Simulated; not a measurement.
# BCl+ (quartet): trial inputs and their diagnosis

2 inputs are run for BCl+ (quartet) as typed; the log has to tell whether the result can be used and what must change.

Program: an electronic-structure code, Gaussian basis. Level of theory: the settings change from run to run. These are calculated values, not measurements.

6 further runs of the same task are left out: 2 that didn't finish, 4 set aside as unsound or not needed.

### 1 The system

The geometry is a PBE0/def2-TZVP stationary point (not a proven minimum) of the parent state, kept for this charge and spin.

2 atoms, charge 1, spin multiplicity 4.

Atoms are counted from 1 here; the program's logs count them from 0.

Bond lengths: B1–Cl2 1.596 Å.

### 2 Try 1

The input, in.yaml:

```yaml
crystal:
  periodic: [false, false, false]
  atoms:
    - {symbol: B, position_ang: [0.000000, 0.000000, 0.000000]}
    - {symbol: Cl, position_ang: [0.000000, 0.000000, 1.596400]}
basis:
  gaussian: {orbitals: cc-pVDZ, fitting: {mean_field: def2-universal-jkfit}, point_charges: [{charge: -0.50, position_ang: [4.458, 0.991, 0.913]}]}
total_charge: 1
magnetization: {spin_polarized: false, initial_magnetization: 3}
correlation: {method: sc_nevpt2, electrons: all, active_space: {window: {electrons: 13, orbitals: 9}}}
symmetry: c1
```

The run is started by

```
$ dft run in.yaml --threads 1 --pin off --events-out ev --progress --plain --max-ram 2393MiB
```

The log of the run:

```text
Error: YAML parse error: error: line 11 column 1: unknown field `symmetry`, expected one of crystal, accuracy, basis, kpoints, hamiltonian, magnetization, projection, total_charge, correlation, batch, efield, external_charges, scf, relax, neb, saddle, md, ramp, phonons, dielectric, real_time, elastic, magnetic_configurations, gw, evaluate, workflow, output, checkpoint, execution
  --> <input>:11:1
   |
 9 | magnetization: {spin_polarized: false, initial_magnetization: 3}
10 | correlation: {method: sc_nevpt2, electrons: all, active_space: {w…
11 | symmetry: c1
   | ^ unknown field `symmetry`, expected one of crystal, accuracy, basis, kpoints, hamiltonian, magnetization, projection, total_charge, correlation, batch, efield, external_charges, scf, relax, neb, saddle, md, ramp, phonons, dielectric, real_time, elastic, magnetic_configurations, gw, evaluate, workflow, output, checkpoint, execution
```

Run time: 0.03 s. Hardware: 1 thread of Arm Neoverse V2, shared host.

Diagnosis: The run was refused. The input holds a key that the program doesn't read here. Cure: remove it or spell it as the reference does.

### 3 Try 2

The input, in.yaml:

```yaml
crystal:
  periodic: [false, false, false]
  atoms:
    - {symbol: B, position_ang: [0.000000, 0.000000, 0.000000]}
    - {symbol: Cl, position_ang: [0.000000, 0.000000, 1.596400]}
basis:
  gaussian: {orbitals: def2-TZVPP}
total_charge: 1
magnetization: {spin_polarized: false, initial_magnetization: 3}
correlation: {method: ccsdtq, electrons: all}
```

The command is unchanged.

The log of the run:

```text
Functional definition: HF
  name "HF"
  cite "Fock, Z. Phys. 61, 126 (1930) doi:10.1007/BF01340294"
  parent pbe
  exchange = exact_x
  correlation = 0
843 factors; integrals over basis functions are off by at most 1.3e-7 eV
mean field evaluation 1: about -13158.8804 eV, gradient 1.1e1 eV
mean field evaluation 2: about -13158.8853 eV, gradient 1.1e1 eV
mean field evaluation 4: about -13160.0913 eV, gradient 7.6e-1 eV
mean field evaluation 8: about -13160.0950 eV, gradient 2.8e-4 eV
mean field evaluation 16: about -13160.5177 eV, gradient 4.8e-1 eV
mean field evaluation 32: about -13160.5179 eV, gradient 1.5e-1 eV
mean field evaluation 64: about -13160.5174 eV, gradient 8.1e-1 eV
mean field evaluation 96: about -13160.0950 eV, gradient 3.1e-6 eV
mean field evaluation 128: about -13160.0950 eV, gradient 3.2e-2 eV
mean field evaluation 160: about -13160.5184 eV, gradient 5.1e-2 eV
mean field evaluation 192: about -13157.0258 eV, gradient 2.6e-1 eV
mean field evaluation 224: about -13160.5194 eV, gradient 4.4e-1 eV
mean field evaluation 256: about -13156.9896 eV, gradient 3.3e0 eV
mean field -13160.51841374 eV, -483.6401311853 hartree, gradient 1.6e-6 eV, S^2 3.750000; 10 other end points of the search recorded, 0 dependent functions left out
mean field evaluation 288: about -13160.7218 eV, gradient 2.3e-4 eV
determinant -13160.51841374 eV, -483.6401311853 hartree, with singles and doubles -13171.29985383 eV, -484.0363418007 hartree
determinant -13160.09500455 eV, -483.6245711843 hartree, with singles and doubles -13170.89493418 eV, -484.0214612779 hartree
determinant -13157.02724961 eV, -483.5118332699 hartree, with singles and doubles -13168.08116495 eV, -483.9180571660 hartree
determinant -13160.51841374 eV, -483.6401311853 hartree, with singles and doubles -13171.30512652 eV, -484.0365355684 hartree
determinant -13160.09500455 eV, -483.6245711843 hartree, with singles and doubles -13170.89801665 eV, -484.0215745565 hartree
mean field evaluation 320: about -13160.5184 eV, gradient 3.8e-2 eV
reference -13160.51841374 eV, -483.6401311853 hartree; 12, 9 occupied and 61, 64 virtual orbitals, 843 factors
Error: with its amplitudes the run needs 335.43 GiB of memory by its plan, which may be too low or too high, and 2.33 GiB are given
refused for memory
```

It took 36 s on 1 thread of Arm Neoverse V2, shared host; peak memory 0.48 GiB.

Diagnosis: The run was refused for memory. The method is too large for the memory allowed. Fix: freeze cores, shrink the basis or take a lower level.

### 4 How the runs ended

```
try                      level          ended                                                     cause    time
  1       NEVPT2(13,9)/cc-pVDZ        refused  the input holds a key that the program doesn't read here  0.03 s
  2  CCSDTQ on ROHF/def2-TZVPP  out of memory            the method is too large for the memory allowed    36 s
```

1 refused, 1 out of memory.
